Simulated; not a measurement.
### Question
ZrSe$_{2}$ (CdI2 type, P-3m1) is relaxed with plane-wave PAW r²SCAN. What lattice parameters of the conventional cell result?

### Answer
a = 3.811 Å, c = 6.415 Å.

### Question
Give the free coordinates with the occupied sites.

### Answer
In one choice of origin and axes:

| atom | site | symmetry | x | y | z |
|---|---|---|---|---|---|
| Zr | 1a | -3m. | 0.0000 | 0.0000 | 0.0000 |
| Se | 2d | 3m. | 0.3333 | 0.6667 | 0.2434 |

### Question
Is it a metal or does it have a gap at this level?

### Answer
A gap of 0.76 eV, indirect.

Measured, for comparison: gap (eV) 1.18 [fundamental, indirect; temperature not stated; sources disagree; as given in Miłosz Rybak, Tomasz Woźniak, Magdalena Birowska et al., Nanomaterials (2022), arXiv:2210.12074] against 0.76 (no spin–orbit coupling); a (Å) 3.770 [temperature not stated; as given in Torbjörn Björkman, The Journal of Chemical Physics (2014), arXiv:1406.2436] against 3.811; c (Å) 6.122 [temperature not stated; as given in Torbjörn Björkman, The Journal of Chemical Physics (2014), arXiv:1406.2436] against 6.415. The calculation is for a static lattice.

The cell was relaxed with r²SCAN under the symmetry of its start. No spin polarisation was allowed. A crystal of weakly bound layers computed without a dispersion correction: the cell and the soft elastic constants depend strongly on that. Spin–orbit coupling is left out wherever it is not named.

Potentials: the later of the program's two PAW sets.
